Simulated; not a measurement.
A comparison from first-principles data. The pitch of a micro-beam scales with √(E/ρ), and the ratio of shear to bulk modulus hints at brittleness.

The yardstick is TiN. A doubly clamped beam 5 μm long and 500 nm thick, first flexural mode, no residual stress.

Methods, by column: K, G: r²SCAN, elastic tensor, Hill average; density, volume per atom: r²SCAN, relaxed cell.

Started from generated or typed cells, with no claim that the phase is known: Al2O3 (bixbyite). Runs started from generated or typed cells of the structure named: 4H-SiC; TiN; BaHfO3; HfN; MgO; GaN. No claim is made that these are known or stable phases: Mg2ZnO3 (P-3m1, hP6). Over 15 meV/atom above the lowest phase of their formula at hand: ZrO2 (17 meV/atom, r²SCAN), Al2O3 (bixbyite) (40 meV/atom, r²SCAN). Spin–orbit coupling is left out unless named.

Model: Pugh ratio k = G/K (over about 0.57 points to brittle, under it to ductile behaviour); E = 9KG/(3K + G); bar speed = √(E/ρ); f = 1.028 √(E/ρ) t/L², in MHz for km/s, nm and μm.

```csv
crystal,K (GPa),G (GPa),density (g/cm³),V (Å³/atom),measured K (GPa),measured G (GPa),k = G/K,E (GPa),bar speed (km/s),beam frequency (MHz)
"Mg2ZnO3 (P-3m1, hP6)",175,104,4.75,9.44,–,–,0.59,260,7.40,258
4H-SiC,228,202,3.22,10.33,–,–,0.89,467.8,12.05,248
"TiN (rock salt), reference",296,202,5.42,9.48,–,–,0.68,493.7,9.54,196
Li2O (anti-fluorite),87.1,75.9,2.08,7.97,–,–,0.87,176.4,9.21,189
BaHfO3 (cubic perovskite),171,109,8.29,14.58,–,–,0.64,270,5.71,117
HfN (rock salt),282,166,13.80,11.59,–,–,0.59,416.3,5.49,113
MgO (rock salt),167,135,3.60,9.29,165,–,0.81,319.0,9.41,193
ZrO2 (Pca2₁),206,107,5.99,11.39,–,–,0.52,273.6,6.76,139
GaN (wurtzite),197,114,6.11,11.37,210,120,0.58,286.7,6.85,141
RuSi (P2₁3),222,114,8.24,13.02,–,–,0.51,292.0,5.95,122
CaO (rock salt),117,82.0,3.38,13.78,113,81,0.70,199.4,7.68,158
Al2O3 (bixbyite),235,142,3.86,8.77,–,–,0.60,354.6,9.58,197
```

Task: Check the column «beam frequency (MHz)» against the rules: one row is wrong. Find and correct it.

Result: The row of Mg2ZnO3 (P-3m1, hP6) shows 258. From its own inputs, f = 1.028 × 7.40 × 500/5² = 152 MHz. The other rows agree with the rules.

With the correction: Ranking by beam frequency, highest first: 4H-SiC (248 ± 5.1), Al2O3 (bixbyite) (197 ± 4.3) ≈ TiN (196 ± 4.2) ≈ MgO (193 ± 4.1) ≈ Li2O (189 ± 3.9), CaO (158 ± 3.4), Mg2ZnO3 (P-3m1, hP6) (152 ± 3.3), GaN (141 ± 3.1) ≈ ZrO2 (139 ± 3.1), RuSi (122 ± 2.7), BaHfO3 (117 ± 2.5), HfN (113 ± 2.5). The ± follows from allowances picked for this note (K 5 %, G 5 %, density 1 %), carried to first order and added in quadrature; ≈ joins neighbours closer than their two ± added in quadrature. 1 of the 11 others clearly beat the reference on this figure.

K, computed minus measured: MgO +1 %, GaN −6 %, CaO +4 %. G, computed minus measured: GaN −5 %, CaO +1 %.

Polycrystal averages of solids that hold B, C, N, O or Si, with a universal anisotropy index under 0.8. Film stress and anchors shift real frequencies, and Pugh's ratio is a rule of thumb. Where several phases of a formula are at hand, those over 0.1 eV/atom above the lowest were not drawn (by r²SCAN where it compared them, else by the largest value; a layered or molecular lowest phase counts only with a dispersion term); other phases could lie lower still. Rows were sampled with a lean to familiar crystals, related or not, whatever their agreement with measurement; tables with many equal figures were not kept. Limits of the draw: G over 60 GPa and over half of K, three elements at most and B, C, N, O or Si among them, no carbonates, anisotropy index under 0.8; for moduli and speeds, an anisotropy index under 2.5, no layered crystals; no unfamiliar magnets, and cubic perovskites only if shown or known to be stable. As a rule kept out of such tables: 4f compounds, open-shell compounds run without a Hubbard term, cells found unstable in the tests at hand, cells close to a higher symmetry, and runs set to a pressure or over 12 % in volume from the crystal's fullest run. A dash marks a value that is not given here.

A measured value of the kinds listed is shown where the reference table holds a checked lead value of that kind for the structure, not marked there as doubtful, approximate or recalled, whatever its agreement with ours; values from the Materials Project, the COD, web pages and sources after 2024 are not used, and direct gaps only where our runs find the gap direct. Measured values: MgO K (from single-crystal Cij; temperature not stated), as given in Råsander et al. 2015, arXiv:1505.02379. GaN K (temperature not stated), CaO K (temperature not stated), CaO G (temperature not stated), as given in Toher et al. 2017, arXiv:1611.05714. GaN G (Hill average of measured single-crystal constants; temperature not stated), as given in arXiv:1811.08464. Differences from them hold thermal and zero-point effects unless the basis says static lattice.
